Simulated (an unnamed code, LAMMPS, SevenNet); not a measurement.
**bcc V, cohesive energy**

Reference value: 5.34 eV/atom (measured, finite-temperature (and zero-point) corrections as in the cited sets; as tabulated in Jana et al. (2018), arXiv:1807.00350).

```tsv
level (code)	value (eV/atom)	cell (Å³/atom)	error (eV/atom)
Lennard-Jones uff-vdw (LAMMPS)	0.01	20.67	-5.33
SevenNet-0 (SevenNet)	5.08	13.48	-0.26
LDA (unnamed code)	6.69	12.53	+1.35
BLYP (unnamed code)	4.67	13.84	-0.67
PBE (unnamed code)	5.39	13.46	+0.05
RPBE (unnamed code)	4.85	13.78	-0.49
r²SCAN-D4 (unnamed code)	4.78	13.18	-0.56
HSE06 (unnamed code)	3.55	13.00	-1.79
PBE0 (unnamed code)	3.52	12.99	-1.82
```

Leaving aside Lennard-Jones uff-vdw, SevenNet-0, which can be fitted to such values or carry a doubt: As run, PBE (+0.05 eV/atom) comes nearest, though its free atom's state is in doubt. PBE0 (-1.82 eV/atom) misses by most. Of these only PBE lands within 0.2 eV/atom. HSE06 and PBE0 mix in exact exchange, which tends to underbind transition metals with partly filled d shells; the doubt over the free atom's state makes the size of their misses uncertain.

Lennard-Jones uff-vdw: this is a force field's van der Waals term alone, without bonds or charges. Lennard-Jones uff-vdw: pair potentials favour close packing, so symmetry can be all that holds this lattice. SevenNet-0: free atoms can lie outside what these potentials were trained on. The free atom was started with three unpaired electrons for LDA, BLYP, PBE and HSE06, as in vanadium's real ground state, but with five for RPBE, r²SCAN-D4 and PBE0, so differences between these levels partly reflect the atom's state. BLYP, PBE, HSE06, PBE0: the free atom's electronic state is in doubt. Each level is taken at its own relaxed cell. Cutoffs and k meshes differ between the levels. The unnamed code's density-functional and Hartree–Fock values are scalar-relativistic unless marked +SOC, with PAW data made under PBE.

Machine-learned potentials (SevenNet-0) are trained on DFT data, which may include these solids.

Differences are worked out from the printed values.

The unnamed code is a first-principles code.
